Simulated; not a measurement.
# BNH4 (triplet): inputs that go wrong at distance B1–H4 along a hydrogen transfer = 1.110 Å

1 input is run for BNH4 (triplet) as typed; the log has to tell whether the result can be used and what must change.

The runs use an electronic-structure code, Gaussian basis; the settings change from run to run.

8 further runs of the same task are left out: 1 for a mislabelled method, 7 that didn't finish.

## 1. The system

The geometry derives from fragments relaxed apart (PBE0/def2-TZVP) and kept rigid, so it is no stationary point. A hydrogen atom is moved between rigid fragments.

6 atoms, charge 0, spin multiplicity 3.

Atoms are counted from 1 here; the program's logs count them from 0.

Bond lengths: B1–H2 1.193 Å, B1–H3 1.193 Å, B1–H4 1.110 Å, N5–H6 1.040 Å. Angles: H2–B1–H3 120.0°, H2–B1–H4 120.0°, H3–B1–H4 120.0°.

Geometry (Å):

```xyz
6
BH4N
B    -1.3118    0.0351    0.0000
H    -1.9085    1.0687    0.0000
H    -1.9085   -0.9985    0.0000
H    -0.2018    0.0351    0.0000
N     1.1962    0.0351    0.0000
H     1.4653   -0.9691    0.0000
```

## 2. Try 1

in.yaml reads:

```yaml
crystal:
  periodic: [false, false, false]
  atoms:
    - {symbol: B, position_ang: [-1.311768, 0.035086, 0.000000]}
    - {symbol: H, position_ang: [-1.908501, 1.068657, 0.000000]}
    - {symbol: H, position_ang: [-1.908502, -0.998486, 0.000000]}
    - {symbol: H, position_ang: [-0.201768, 0.035086, 0.000000]}
    - {symbol: N, position_ang: [1.196232, 0.035086, 0.000000]}
    - {symbol: H, position_ang: [1.465313, -0.969141, 0.000000]}
basis:
  gaussian: {orbitals: cc-pVDZ}
magnetization: {spin_polarized: false, initial_magnetization: 10}
correlation: {method: ccsd_t, electrons: all}
```

The run is started by

```bash
dft run in.yaml --threads 1 --pin off --events-out ev --progress --plain --max-ram 2393MiB
```

The log of the run:

```text
Functional definition: HF
  name "HF"
  cite "Fock, Z. Phys. 61, 126 (1930) doi:10.1007/BF01340294"
  parent pbe
  exchange = exact_x
  correlation = 0
441 factors; integrals over basis functions are off by at most 1.3e-3 eV
mean field evaluation 1: about -2170.5592 eV, gradient 2.6e1 eV
mean field evaluation 2: about -2170.5680 eV, gradient 2.6e1 eV
mean field evaluation 4: about -2176.0136 eV, gradient 1.7e0 eV
mean field evaluation 8: about -2176.0723 eV, gradient 1.5e-1 eV
mean field evaluation 16: about -2176.0533 eV, gradient 6.6e-1 eV
mean field evaluation 32: about -2174.5221 eV, gradient 2.5e-1 eV
mean field evaluation 64: about -2174.9098 eV, gradient 2.1e0 eV
a density is far from that of the atoms, so the factors are made again for it
478 factors; integrals over basis functions are off by at most 1.2e-3 eV
mean field evaluation 96: about -2176.0139 eV, gradient 1.7e0 eV
mean field evaluation 128: about -2174.5170 eV, gradient 2.2e-2 eV
mean field evaluation 160: about -2174.2880 eV, gradient 2.4e0 eV
mean field -2176.07353039 eV, -79.9692272463 hartree, gradient 3.0e-6 eV, S^2 30.000000; 5 other end points of the search recorded, 0 dependent functions left out
mean field evaluation 192: about -2176.1697 eV, gradient 2.2e-4 eV
determinant -2176.07353039 eV, -79.9692272463 hartree, with singles and doubles -2179.98982947 eV, -80.1131485828 hartree
determinant -2174.51705874 eV, -79.9120279682 hartree, with singles and doubles -2178.37585749 eV, -80.0538362065 hartree
determinant -2174.12272895 eV, -79.8975366155 hartree, with singles and doubles -2178.05194927 eV, -80.0419327990 hartree
reference -2176.07353039 eV, -79.9692272463 hartree; 13, 3 occupied and 35, 45 virtual orbitals, 478 factors
second order -3.15070865 eV of doubles, -0.07152868 eV of singles
cycle   1  -3.91619400 eV  change    1.1e-4 eV  update   1.3e-3
cycle   2  -3.91618819 eV  change    5.8e-6 eV  update   1.1e-3
cycle   3  -3.91613402 eV  change    5.4e-5 eV  update   4.7e-4
cycle   4  -3.91609018 eV  change    4.4e-5 eV  update   2.3e-4
cycle   5  -3.91626772 eV  change   -1.8e-4 eV  update   6.7e-5
cycle   6  -3.91633429 eV  change   -6.7e-5 eV  update   1.9e-5
cycle   7  -3.91634572 eV  change   -1.1e-5 eV  update   9.5e-6
perturbative correction -0.06112326 eV, -0.0022462384 hartree
Total energy: -2180.05099938 eV, -80.1153965354 hartree
```

Run time: 4.4 s. Hardware: 1 thread of Intel Xeon 6975P-C, shared host.

Diagnosis: The run converged, which proves nothing about the input. Far too many unpaired electrons are asked for. Its energy belongs to the state of multiplicity 11, not to the triplet that was meant. Cure: set initial_magnetization to that of the wanted state.

## 3. How the runs ended

```tsv
try	level	ended	cause	time
1	CCSD(T) on ROHF/cc-pVDZ	converged	far too many unpaired electrons are asked for	4.4 s
```

1 converged. The input that converges on a wrong geometry or spin is the dangerous one: no error points at it, so geometry and ⟨S²⟩ have to be checked.
